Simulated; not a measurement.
Lattice thermal conductivity (direction average) of ZnSe (zinc blende, F-43m) from the phonon Boltzmann equation with three-phonon and isotope scattering, DFT at the PBE level; third-order constants from a 54-atom supercell out to 5.2 Å, harmonic mesh 6×6×6, k mesh 6×6×6, scattering mesh 15×15×15. Dynamical quadrupoles are not included, which affects long acoustic waves in this non-centrosymmetric crystal.

| T (K) | κ (W/m/K) |
|---|---|
| 200 | 26.8 |
| 250 | 21.5 |
| 300 | 18.0 |
| 400 | 13.6 |
| 500 | 11.0 |
| 600 | 9.22 |
| 800 | 7.00 |
| 1000 | ? |

Q: Fit a power law y = A x^b to κ (y) against T (x) over the rows shown, predict the withheld row, and say how far to trust it.

A: With u = ln x and v = ln y, the means are 5.973 and 2.632, Σ(u−ū)(v−v̄) = -1.429 and Σ(u−ū)² = 1.476, so the slope is -0.968 and the intercept 8.411. The largest residual of the fit is 0.10. At x = 1000 it predicts 5.63; the computed value is 5.66, so the extrapolation misses by -0.03 (-0.6 %). The form of the fit is imposed, not derived, and one withheld row is a single test of it.

Computed at 300 K against measurement: lattice thermal conductivity 18 computed, 19 measured W/(m K) (-5 %; Cormac Toher, Corey Oses, Jose J. Plata et al., Physical Review Materials (2017), arXiv:1611.05714).  

The result is for a perfect infinite crystal and omits four-phonon processes.

Whether this phase is the stable one at each condition was not tested.
